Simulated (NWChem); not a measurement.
# C2H2O (ethenone) at r2SCAN/cc-pVDZ

What is the vertical ionisation energy of C2H2O (ethenone) at r2SCAN/cc-pVDZ? 

Program for the calculation: NWChem 7.3.0.

4 further runs of the same task are left out: 4 set aside as unsound or not needed.

**Experimental background.**

NIST CCCBDB quotes, for the gas: dipole moment 1.42 D.

The results are compared with them further down.

## (1) Starting point

C2H2O has 5 atoms, charge 0, and is taken as a singlet. SMILES: `C=C=O`. The coordinates come from a PBE0-D4/def2-TZVP relaxation.

Bond lengths: C1–C2 1.307 Å, C2–O3 1.156 Å, C1–H4 1.080 Å, C1–H5 1.080 Å. Angles: C1–C2–O3 180.0°, C2–C1–H4 119.5°, C2–C1–H5 119.5°, H4–C1–H5 121.1°.

## (2) A single-point energy at r2SCAN/cc-pVDZ

Input file c2h2o.nw:

```
start c2h2o
memory stack 880 mb heap 220 mb global 1100 mb
geometry noautosym nocenter noautoz
 C    -0.361800    0.279000   -0.270700
 C     0.535300   -0.429800    0.362500
 O     1.329000   -1.057000    0.922700
 H    -1.204100   -0.217300   -0.729100
 H    -0.248500    1.351400   -0.326800
end
basis spherical bse
 * library cc-pVDZ
end
dft
 xc r2scan
 grid fine
 convergence energy 1e-08
 maxiter 100
 mulliken
 noprint "final vectors analysis"
end
task dft energy
```

The run is started by

```sh
$ nwchem c2h2o.nw > c2h2o.out
```

Log:

```text
[...]
          Wavefunction type:  closed shell.
          No. of atoms     :     5
          No. of electrons :    22
[...]
          Charge           :     0
          Spin multiplicity:     1
[...]
          AO basis - number of functions:    52
[...]
              XC Information
              --------------
                      r^2SCAN Method XC Functional
               r^2SCAN metaGGA Exchange Functional  1.000
                     r^2SCAN Correlation Potential  1.000
[...]
 d= 0,ls=0.0,diis     1   -152.4603000152 -2.11D+02  2.31D-02  5.76D-01     0.7
[...]
 d= 0,ls=0.0,diis    11   -152.5293838361 -7.21D-10  3.51D-07  6.71D-10     5.0
         Total DFT energy =     -152.529383836125
      One electron energy =     -322.578723148234
           Coulomb energy =      131.308340611174
    Exchange-Corr. energy =      -20.048499568986
 Nuclear repulsion energy =       58.789498269921
[...]
      Total Density - Mulliken Population Analysis
     ---------------------------------------------
    Atom       Charge   Shell Charges
 -----------   ------   -------------------------------------------------------
    1 C    6     6.20   2.01  0.64  0.37  2.14  1.00  0.04
    2 C    6     5.89   2.01  0.72  0.41  1.94  0.65  0.16
    3 O    8     8.10   2.01  0.87  0.86  2.80  1.53  0.02
    4 H    1     0.91   0.72  0.15  0.04
    5 H    1     0.91   0.72  0.15  0.04
[...]
```

Run time: 5.7 s. Hardware: 1 thread of Intel Xeon 6975P-C (Granite Rapids), shared host; peak memory 0.11 GiB.

## (3) The doublet cation at the same level

Input file calc.xyz:

```xyz
5
C2H2O r2SCAN
C     -0.361800     0.279000    -0.270700
C      0.535300    -0.429800     0.362500
O      1.329000    -1.057000     0.922700
H     -1.204100    -0.217300    -0.729100
H     -0.248500     1.351400    -0.326800
```

Input file calc.nw:

```
start calc
title "C2H2O r2SCAN"
memory total 2200 mb
charge 1

geometry units angstrom noautosym nocenter noautoz
   load format xyz calc.xyz
end

basis spherical bse
   * library cc-pVDZ
end

dft
   xc r2scan
   mult 2
   grid fine
   convergence energy 1e-08
   iterations 100
   mulliken
   noprint "final vectors analysis"
end

task dft
```

The run is started by

```sh
$ nwchem calc.nw > calc.out
```

Log:

```text
[...]
          Wavefunction type:  spin polarized.
          No. of atoms     :     5
          No. of electrons :    21
[...]
          Charge           :     1
          Spin multiplicity:     2
[...]
          AO basis - number of functions:    52
[...]
              XC Information
              --------------
                      r^2SCAN Method XC Functional
               r^2SCAN metaGGA Exchange Functional  1.000
                     r^2SCAN Correlation Potential  1.000
[...]
 d= 0,ls=0.0,diis     1   -151.9989303587 -2.11D+02  2.53D-02  3.99D-01     0.7
[...]
 d= 0,ls=0.0,diis    13   -152.1786852969 -5.21D-09  7.55D-07  1.22D-09     8.6
[...]
         Total DFT energy =     -152.178685296883
      One electron energy =     -315.477287002982
           Coulomb energy =      124.216317188212
    Exchange-Corr. energy =      -19.707213752034
 Nuclear repulsion energy =       58.789498269921
[...]
      Total Density - Mulliken Population Analysis
     ---------------------------------------------
    Atom       Charge   Shell Charges
 -----------   ------   -------------------------------------------------------
    1 C    6     5.87   2.01  0.70  0.41  2.04  0.66  0.04
    2 C    6     5.72   2.01  0.75  0.40  1.94  0.48  0.14
    3 O    8     7.85   2.01  0.90  0.88  2.73  1.31  0.02
    4 H    1     0.78   0.69  0.05  0.04
    5 H    1     0.78   0.69  0.05  0.04
[...]
      <S2> =      0.7605 (Exact =     0.7500)
[...]
```

Run time: 9.3 s. Hardware: 1 thread of Intel Xeon 6975P-C (Granite Rapids), shared host; peak memory 0.11 GiB.

## (4) Summary of results

Level: r2SCAN/cc-pVDZ.

```
                                          quantity          value
                       singlet C2H2O: total energy  -152.52938 Eh
                      singlet C2H2O: dipole moment         1.25 D
                      doublet cation: total energy  -152.17869 Eh
                              doublet cation: ⟨S²⟩          0.760
vertical ionisation energy (to the doublet cation)       9.543 eV
```

Removing an electron at fixed nuclei costs 9.54 eV (921 kJ/mol). Mulliken charges (singlet C2H2O) run from -0.20 on C1 to +0.11 on C2. At r2SCAN/cc-pVDZ: Experiment gives 1.42 D for the dipole moment (NIST CCCBDB), so the computed value is 0.17 D (12 %) too low. Mulliken charges (doublet cation) run from +0.13 on C1 to +0.28 on C2.
